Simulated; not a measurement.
**AlH− (doublet): inputs that go wrong at distance Al1–H2 = 1.551 Å**

2 inputs are run for AlH− (doublet) as typed; the log has to tell whether the result can be used and what must change.

The runs use an electronic-structure code, Gaussian basis; the settings change from run to run.

19 further runs of the same task are left out: 11 that didn't finish, 8 set aside as unsound or not needed.

### 1 What is computed

The geometry derives from a PBE0/def2-TZVPD stationary point (not a proven minimum). One bond is set to the value named and the two fragments are kept rigid.

2 atoms, charge -1, spin multiplicity 2.

Atoms are counted from 1 here; the program's logs count them from 0.

Bond lengths: Al1–H2 1.551 Å.

Geometry (Å):

```xyz
2
charge -1, multiplicity 2
Al    0.0000    0.0000    0.0000
H     0.0000    0.0000    1.5510
```

### 2 Try 1

Contents of in.yaml:

```yaml
crystal:
  periodic: [false, false, false]
  atoms:
    - {symbol: Al, position_ang: [0.000000, 0.000000, 0.000000]}
    - {symbol: H, position_ang: [0.000000, 0.000000, 1.551000]}
basis:
  gaussian: {orbitals: def2-mTZVP, point_charges: [{charge: -0.50, position_ang: [3.457, -0.785, 0.733]}]}
total_charge: -1
magnetization: {spin_polarized: false, initial_magnetization: 1}
correlation: {active_space: {window: {electrons: 3, orbitals: 2}, fixed_orbitals: true, states: [{multiplicity: 2, weights: [1, 0.5, 0.5]}]}}
accuracy: high
scf: {lower_state_search: light}
output: {forces: true}
```

Started as:

```sh
$ dft run in.yaml --threads 1 --pin off --events-out ev --progress --plain --max-ram 2393MiB
```

Log:

```text
Functional definition: HF
  name "HF"
  cite "Fock, Z. Phys. 61, 126 (1930) doi:10.1007/BF01340294"
  parent pbe
  exchange = exact_x
  correlation = 0
374 factors; integrals over basis functions are off by at most 3.4e-9 eV
mean field evaluation 1: about -6594.7611 eV, gradient 7.4e0 eV
mean field evaluation 2: about -6594.7617 eV, gradient 7.4e0 eV
mean field evaluation 4: about -6595.2025 eV, gradient 7.5e-1 eV
mean field evaluation 8: about -6595.2076 eV, gradient 4.5e-4 eV
mean field evaluation 16: about -6595.0351 eV, gradient 8.7e-1 eV
mean field -6595.20757189 eV, -242.3694078747 hartree, gradient 2.9e-8 eV, S^2 0.750000; 4 other end points of the search recorded, 0 dependent functions left out
reference -6595.20757189 eV, -242.3694078747 hartree; 8, 7 occupied and 17, 18 virtual orbitals, 374 factors
Error: 3 states are sought, and the space of determinants holds 2 states of this symmetry and spin
```

Run time: 0.15 s. Hardware: 1 thread of Arm Neoverse V2, shared host.

**Diagnosis.** The run stopped with an error. It says: «3 states are sought, and the space of determinants holds 2 states of this symmetry and spin». Cure: ask for fewer states or enlarge the space.

### 3 Try 2

Contents of in.yaml:

```yaml
crystal:
  periodic: [false, false, false]
  atoms:
    - {symbol: Al, position_ang: [0.000000, 0.000000, 0.000000]}
    - {symbol: H, position_ang: [0.000000, 0.000000, 1.551000]}
basis:
  gaussian: {orbitals: aug-cc-pVDZ}
total_charge: -1
magnetization: {spin_polarized: false, initial_magnetization: 1}
correlation: {active_space: {window: {electrons: 3, orbitals: 3}, states: [{multiplicity: 2, irrep: E1u, weights: [1]}]}}
accuracy: high
```

Launched as before.

Log:

```text
Functional definition: HF
  name "HF"
  cite "Fock, Z. Phys. 61, 126 (1930) doi:10.1007/BF01340294"
  parent pbe
  exchange = exact_x
  correlation = 0
620 factors; integrals over basis functions are off by at most 3.1e-9 eV
mean field evaluation 1: about -6596.2010 eV, gradient 9.0e0 eV
mean field evaluation 2: about -6596.2017 eV, gradient 9.0e0 eV
mean field evaluation 4: about -6597.1594 eV, gradient 9.9e-1 eV
mean field evaluation 8: about -6597.1914 eV, gradient 5.1e-3 eV
mean field evaluation 16: about -6586.2669 eV, gradient 1.4e1 eV
mean field evaluation 32: about -6594.5817 eV, gradient 3.6e0 eV
mean field evaluation 64: about -6596.4961 eV, gradient 1.6e-8 eV
mean field evaluation 96: about -6596.6193 eV, gradient 3.2e0 eV
mean field evaluation 128: about -6596.6410 eV, gradient 8.4e-1 eV
mean field -6597.19142439 eV, -242.4423131095 hartree, gradient 1.7e-8 eV, S^2 0.750000; 18 other end points of the search recorded, 0 dependent functions left out
reference -6597.19142439 eV, -242.4423131095 hartree; 8, 7 occupied and 28, 29 virtual orbitals, 620 factors
Error: the irrep E1u is not accepted for these orbitals, which take A1, B1, B2, A2, or 1 to 4
```

It took 0.63 s on 1 thread of Arm Neoverse V2, shared host.

**Diagnosis.** The run stopped with an error. The symmetry label isn't in the molecule's group. Cure: name an irrep that the log lists.

### 4 Summary

```
try                    level                ended                                                                                        cause    time
  1    CASCI(3,2)/def2-mTZVP  stopped by an error  3 states are sought, and the space of determinants holds 2 states of this symmetry and spin  0.15 s
  2  CASSCF(3,3)/aug-cc-pVDZ  stopped by an error                                             the symmetry label isn't in the molecule's group  0.63 s
```

2 stopped by an error.
